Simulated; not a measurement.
# B3 (quartet): PBE, BLYP, r2SCAN, B97M-V, PBE0, B3LYP over vertical spin and charge gaps, def2-QZVPP

How well do these functionals follow the top wave-function level for B3 (quartet) over vertical spin and charge gaps?

Method: def2-QZVPP, all electrons in the functionals; program: unnamed code, Gaussian basis.

The runs, in order: PBE, BLYP, r2SCAN, B97M-V, PBE0, B3LYP, at charge 0, quartet; charge 0, doublet; charge 0, sextet; charge 1, triplet; charge 1, quintet.

### 1 The system

The geometry is a PBE0/def2-TZVP stationary point (not a proven minimum).

3 atoms, charge 0, spin multiplicity 4.

Atoms are counted from 1 here; the program's logs count them from 0.

Bond lengths: B1–B2 1.522 Å, B2–B3 1.522 Å. Angles: B1–B2–B3 180.0°.

No dispersion term is added; B97M-V holds VV10 nonlocal correlation. B3LYP takes the VWN-RPA correlation.

The geometry shown and the zero of energy belong to the point charge 0, quartet. The yardstick, UCCSD(T), and other wave-function levels (R restricted, U unrestricted, valence and pair active spaces) come from earlier runs.

### 2 PBE, charge 0, quartet

The input, in.yaml:

```yaml
crystal:
  periodic: [false, false, false]
  atoms:
    - {symbol: B, position_ang: [0.000000, 0.000000, 1.521500]}
    - {symbol: B, position_ang: [0.000000, 0.000000, 0.000000]}
    - {symbol: B, position_ang: [0.000000, 0.000000, -1.521500]}
basis:
  gaussian: {orbitals: "def2-QZVPP.json"}
magnetization: {spin_polarized: true, initial_magnetization: 3}
hamiltonian: {xc: {name: PBE}}
output: {orbitals: {seedname: orbitals}}
```

The run is started by

```
$ dft run in.yaml --threads 1 --pin off --events-out ev --progress --plain --max-ram 2393MiB
```

The log of the run, cut to the lines that bear on the results:

```text
Functional definition: PBE
  name "PBE"
  cite "Perdew, Burke & Ernzerhof, Phys. Rev. Lett. 77, 3865 (1996) doi:10.1103/PhysRevLett.77.3865"
  parent pbe
[...]
579 factors; their error is unknown
[...]
mean field -2016.96051927 eV, -74.1219319381 hartree, gradient 3.6e-6 eV, S^2 3.756599; 10 other end points of the search recorded, 0 dependent functions left out
reference -2016.96056180 eV, -74.1219335012 hartree; 9, 6 occupied and 162, 165 virtual orbitals, 579 factors
Total energy: -2016.96056180 eV, -74.1219335012 hartree
```

Wall time 14 s (1 thread of Arm Neoverse V2, shared host); peak memory 0.33 GiB.

From the report: ⟨S²⟩ of the determinant 3.757 (pure quartet: 3.75).

### 3 PBE, charge 0, doublet

in.yaml, as its differences from that of step 2:

```diff
@@ -8,3 +8,3 @@
   gaussian: {orbitals: "def2-QZVPP.json"}
-magnetization: {spin_polarized: true, initial_magnetization: 3}
+magnetization: {spin_polarized: true, initial_magnetization: 1}
 hamiltonian: {xc: {name: PBE}}
```

Same command.

The log of the run, cut to the lines that bear on the results:

```text
Functional definition: PBE
  name "PBE"
  cite "Perdew, Burke & Ernzerhof, Phys. Rev. Lett. 77, 3865 (1996) doi:10.1103/PhysRevLett.77.3865"
  parent pbe
[...]
579 factors; their error is unknown
[...]
mean field -2016.95027054 eV, -74.1215553045 hartree, gradient 9.6e-6 eV, S^2 1.844773; 16 other end points of the search recorded, 0 dependent functions left out
reference -2016.95031323 eV, -74.1215568733 hartree; 8, 7 occupied and 163, 164 virtual orbitals, 579 factors
Total energy: -2016.95031323 eV, -74.1215568733 hartree
```

It took 23 s on 1 thread of Arm Neoverse V2, shared host; peak memory 0.29 GiB.

From the report: ⟨S²⟩ of the determinant 1.845 (pure doublet: 0.75). The determinant is far from a pure spin state, so its energy mixes those of several spin states (harmless only where they are near-degenerate, as at dissociation).

From charge 0, quartet: +1.0 kJ/mol.

### 4 PBE, charge 0, sextet

in.yaml, as its differences from that of step 3:

```diff
@@ -8,3 +8,3 @@
   gaussian: {orbitals: "def2-QZVPP.json"}
-magnetization: {spin_polarized: true, initial_magnetization: 1}
+magnetization: {spin_polarized: true, initial_magnetization: 5}
 hamiltonian: {xc: {name: PBE}}
```

The command is unchanged.

The log of the run, cut to the lines that bear on the results:

```text
Functional definition: PBE
  name "PBE"
  cite "Perdew, Burke & Ernzerhof, Phys. Rev. Lett. 77, 3865 (1996) doi:10.1103/PhysRevLett.77.3865"
  parent pbe
[...]
579 factors; their error is unknown
[...]
mean field -2015.82523651 eV, -74.0802110663 hartree, gradient 7.1e-5 eV, S^2 8.752003; 1 other end points of the search recorded, 0 dependent functions left out
reference -2015.82528360 eV, -74.0802127967 hartree; 10, 5 occupied and 161, 166 virtual orbitals, 579 factors
Total energy: -2015.82528360 eV, -74.0802127967 hartree
```

Run time: 3.1 s. Hardware: 1 thread of Arm Neoverse V2, shared host.

From the report: ⟨S²⟩ of the determinant 8.752 (pure sextet: 8.75).

From charge 0, quartet: +109.5 kJ/mol.

### 5 PBE, charge 1, triplet

in.yaml, as its differences from that of step 4:

```diff
@@ -8,3 +8,4 @@
   gaussian: {orbitals: "def2-QZVPP.json"}
-magnetization: {spin_polarized: true, initial_magnetization: 5}
+total_charge: 1
+magnetization: {spin_polarized: true, initial_magnetization: 2}
 hamiltonian: {xc: {name: PBE}}
```

Launched as before.

The log of the run, cut to the lines that bear on the results:

```text
Functional definition: PBE
  name "PBE"
  cite "Perdew, Burke & Ernzerhof, Phys. Rev. Lett. 77, 3865 (1996) doi:10.1103/PhysRevLett.77.3865"
  parent pbe
[...]
579 factors; their error is unknown
[...]
mean field -2008.05702826 eV, -73.7947346787 hartree, gradient 1.7e-6 eV, S^2 2.960057; 19 other end points of the search recorded, 0 dependent functions left out
reference -2008.05707707 eV, -73.7947364725 hartree; 8, 6 occupied and 163, 165 virtual orbitals, 579 factors
Total energy: -2008.05707707 eV, -73.7947364725 hartree
```

It took 24 s on 1 thread of Arm Neoverse V2, shared host; peak memory 0.33 GiB.

From the report: ⟨S²⟩ of the determinant 2.960 (pure triplet: 2.00). The determinant is far from a pure spin state, so its energy mixes those of several spin states (harmless only where they are near-degenerate, as at dissociation).

From charge 0, quartet: +859.1 kJ/mol.

### 6 PBE, charge 1, quintet

in.yaml, as its differences from that of step 5:

```diff
@@ -9,3 +9,3 @@
 total_charge: 1
-magnetization: {spin_polarized: true, initial_magnetization: 2}
+magnetization: {spin_polarized: true, initial_magnetization: 4}
 hamiltonian: {xc: {name: PBE}}
```

Same command.

The log of the run, cut to the lines that bear on the results:

```text
Functional definition: PBE
  name "PBE"
  cite "Perdew, Burke & Ernzerhof, Phys. Rev. Lett. 77, 3865 (1996) doi:10.1103/PhysRevLett.77.3865"
  parent pbe
[...]
579 factors; their error is unknown
[...]
mean field -2008.38652180 eV, -73.8068433429 hartree, gradient 2.8e-5 eV, S^2 6.001977; 0 other end points of the search recorded, 0 dependent functions left out
reference -2008.38657323 eV, -73.8068452328 hartree; 9, 5 occupied and 162, 166 virtual orbitals, 579 factors
Total energy: -2008.38657323 eV, -73.8068452328 hartree
```

It took 2.6 s on 1 thread of Arm Neoverse V2, shared host.

From the report: ⟨S²⟩ of the determinant 6.002 (pure quintet: 6.00).

From charge 0, quartet: +827.3 kJ/mol.

### 7 BLYP, charge 0, quartet

The input, in.yaml:

```yaml
crystal:
  periodic: [false, false, false]
  atoms:
    - {symbol: B, position_ang: [0.000000, 0.000000, 1.521500]}
    - {symbol: B, position_ang: [0.000000, 0.000000, 0.000000]}
    - {symbol: B, position_ang: [0.000000, 0.000000, -1.521500]}
basis:
  gaussian: {orbitals: "def2-QZVPP.json"}
magnetization: {spin_polarized: true, initial_magnetization: 3}
hamiltonian: {xc: {name: BLYP}}
```

The command is unchanged.

The log of the run, cut to the lines that bear on the results:

```text
Functional definition: BLYP
  name "BLYP"
  cite "Becke, Phys. Rev. A 38, 3098 (1988) doi:10.1103/PhysRevA.38.3098"
  cite "Lee, Yang & Parr, Phys. Rev. B 37, 785 (1988) doi:10.1103/PhysRevB.37.785"
[...]
579 factors; their error is unknown
[...]
mean field -2019.63688818 eV, -74.2202866817 hartree, gradient 1.9e-5 eV, S^2 3.754756; 11 other end points of the search recorded, 0 dependent functions left out
reference -2019.63716526 eV, -74.2202968641 hartree; 9, 6 occupied and 162, 165 virtual orbitals, 579 factors
Total energy: -2019.63716526 eV, -74.2202968641 hartree
```

Run time: 15 s. Hardware: 1 thread of Arm Neoverse V2, shared host; peak memory 0.32 GiB.

From the report: ⟨S²⟩ of the determinant 3.755 (pure quartet: 3.75).

### 8 BLYP, charge 0, doublet

in.yaml, as its differences from that of step 7:

```diff
@@ -8,3 +8,3 @@
   gaussian: {orbitals: "def2-QZVPP.json"}
-magnetization: {spin_polarized: true, initial_magnetization: 3}
+magnetization: {spin_polarized: true, initial_magnetization: 1}
 hamiltonian: {xc: {name: BLYP}}
```

The command is unchanged.

The log of the run, cut to the lines that bear on the results:

```text
Functional definition: BLYP
  name "BLYP"
  cite "Becke, Phys. Rev. A 38, 3098 (1988) doi:10.1103/PhysRevA.38.3098"
  cite "Lee, Yang & Parr, Phys. Rev. B 37, 785 (1988) doi:10.1103/PhysRevB.37.785"
[...]
579 factors; their error is unknown
[...]
mean field -2019.61972678 eV, -74.2196560116 hartree, gradient 1.4e-6 eV, S^2 1.764718; 18 other end points of the search recorded, 0 dependent functions left out
reference -2019.62000214 eV, -74.2196661310 hartree; 8, 7 occupied and 163, 164 virtual orbitals, 579 factors
Total energy: -2019.62000214 eV, -74.2196661310 hartree
```

Run time: 28 s. Hardware: 1 thread of Arm Neoverse V2, shared host; peak memory 0.33 GiB.

From the report: ⟨S²⟩ of the determinant 1.765 (pure doublet: 0.75). The determinant is far from a pure spin state, so its energy mixes those of several spin states (harmless only where they are near-degenerate, as at dissociation).

From charge 0, quartet: +1.7 kJ/mol.

### 9 BLYP, charge 0, sextet

in.yaml, as its differences from that of step 8:

```diff
@@ -8,3 +8,3 @@
   gaussian: {orbitals: "def2-QZVPP.json"}
-magnetization: {spin_polarized: true, initial_magnetization: 1}
+magnetization: {spin_polarized: true, initial_magnetization: 5}
 hamiltonian: {xc: {name: BLYP}}
```

Same command.

The log of the run, cut to the lines that bear on the results:

```text
Functional definition: BLYP
  name "BLYP"
  cite "Becke, Phys. Rev. A 38, 3098 (1988) doi:10.1103/PhysRevA.38.3098"
  cite "Lee, Yang & Parr, Phys. Rev. B 37, 785 (1988) doi:10.1103/PhysRevB.37.785"
[...]
579 factors; their error is unknown
[...]
mean field -2018.25667154 eV, -74.1695646555 hartree, gradient 5.4e-5 eV, S^2 8.751973; 1 other end points of the search recorded, 0 dependent functions left out
reference -2018.25694746 eV, -74.1695747954 hartree; 10, 5 occupied and 161, 166 virtual orbitals, 579 factors
Total energy: -2018.25694746 eV, -74.1695747954 hartree
```

Wall time 3.6 s (1 thread of Arm Neoverse V2, shared host).

From the report: ⟨S²⟩ of the determinant 8.752 (pure sextet: 8.75).

From charge 0, quartet: +133.2 kJ/mol.

### 10 BLYP, charge 1, triplet

in.yaml, as its differences from that of step 9:

```diff
@@ -8,3 +8,4 @@
   gaussian: {orbitals: "def2-QZVPP.json"}
-magnetization: {spin_polarized: true, initial_magnetization: 5}
+total_charge: 1
+magnetization: {spin_polarized: true, initial_magnetization: 2}
 hamiltonian: {xc: {name: BLYP}}
```

Same command.

The log of the run, cut to the lines that bear on the results:

```text
Functional definition: BLYP
  name "BLYP"
  cite "Becke, Phys. Rev. A 38, 3098 (1988) doi:10.1103/PhysRevA.38.3098"
  cite "Lee, Yang & Parr, Phys. Rev. B 37, 785 (1988) doi:10.1103/PhysRevB.37.785"
[...]
579 factors; their error is unknown
[...]
mean field -2010.87683591 eV, -73.8983606985 hartree, gradient 3.8e-6 eV, S^2 2.957541; 14 other end points of the search recorded, 0 dependent functions left out
reference -2010.87714014 eV, -73.8983718786 hartree; 8, 6 occupied and 163, 165 virtual orbitals, 579 factors
Total energy: -2010.87714014 eV, -73.8983718786 hartree
```

It took 26 s on 1 thread of Arm Neoverse V2, shared host; peak memory 0.32 GiB.

From the report: ⟨S²⟩ of the determinant 2.958 (pure triplet: 2.00). The determinant is far from a pure spin state, so its energy mixes those of several spin states (harmless only where they are near-degenerate, as at dissociation).

From charge 0, quartet: +845.2 kJ/mol.

### 11 BLYP, charge 1, quintet

in.yaml, as its differences from that of step 10:

```diff
@@ -9,3 +9,3 @@
 total_charge: 1
-magnetization: {spin_polarized: true, initial_magnetization: 2}
+magnetization: {spin_polarized: true, initial_magnetization: 4}
 hamiltonian: {xc: {name: BLYP}}
```

The command is unchanged.

The log of the run, cut to the lines that bear on the results:

```text
Functional definition: BLYP
  name "BLYP"
  cite "Becke, Phys. Rev. A 38, 3098 (1988) doi:10.1103/PhysRevA.38.3098"
  cite "Lee, Yang & Parr, Phys. Rev. B 37, 785 (1988) doi:10.1103/PhysRevB.37.785"
[...]
579 factors; their error is unknown
[...]
mean field -2011.13528801 eV, -73.9078586380 hartree, gradient 1.3e-5 eV, S^2 6.001796; 0 other end points of the search recorded, 0 dependent functions left out
reference -2011.13559429 eV, -73.9078698936 hartree; 9, 5 occupied and 162, 166 virtual orbitals, 579 factors
Total energy: -2011.13559429 eV, -73.9078698936 hartree
```

It took 2.9 s on 1 thread of Arm Neoverse V2, shared host.

From the report: ⟨S²⟩ of the determinant 6.002 (pure quintet: 6.00).

From charge 0, quartet: +820.3 kJ/mol.

### 12 r2SCAN, charge 0, quartet

in.yaml, as its differences from that of step 11:

```diff
@@ -8,4 +8,3 @@
   gaussian: {orbitals: "def2-QZVPP.json"}
-total_charge: 1
-magnetization: {spin_polarized: true, initial_magnetization: 4}
-hamiltonian: {xc: {name: BLYP}}
+magnetization: {spin_polarized: true, initial_magnetization: 3}
+hamiltonian: {xc: {name: r2SCAN}}
```

Same command.

The log of the run, cut to the lines that bear on the results:

```text
Functional definition: r2SCAN
  name "r2SCAN"
  cite "Furness, Kaplan, Ning, Perdew & Sun, J. Phys. Chem. Lett. 11, 8208 (2020) doi:10.1021/acs.jpclett.0c02405"
  cite "Furness, Kaplan, Ning, Perdew & Sun, J. Phys. Chem. Lett. 11, 9248 (2020) doi:10.1021/acs.jpclett.0c03077"
  parent r2scan
[...]
579 factors; their error is unknown
[...]
mean field -2019.05852296 eV, -74.1990321518 hartree, gradient 4.9e-6 eV, S^2 3.761868; 10 other end points of the search recorded, 0 dependent functions left out
reference -2019.05854248 eV, -74.1990328691 hartree; 9, 6 occupied and 162, 165 virtual orbitals, 579 factors
Total energy: -2019.05854248 eV, -74.1990328691 hartree
```

Wall time 24 s (1 thread of Arm Neoverse V2, shared host); peak memory 0.38 GiB.

From the report: ⟨S²⟩ of the determinant 3.762 (pure quartet: 3.75).

(Continued in part 2 of 3.)
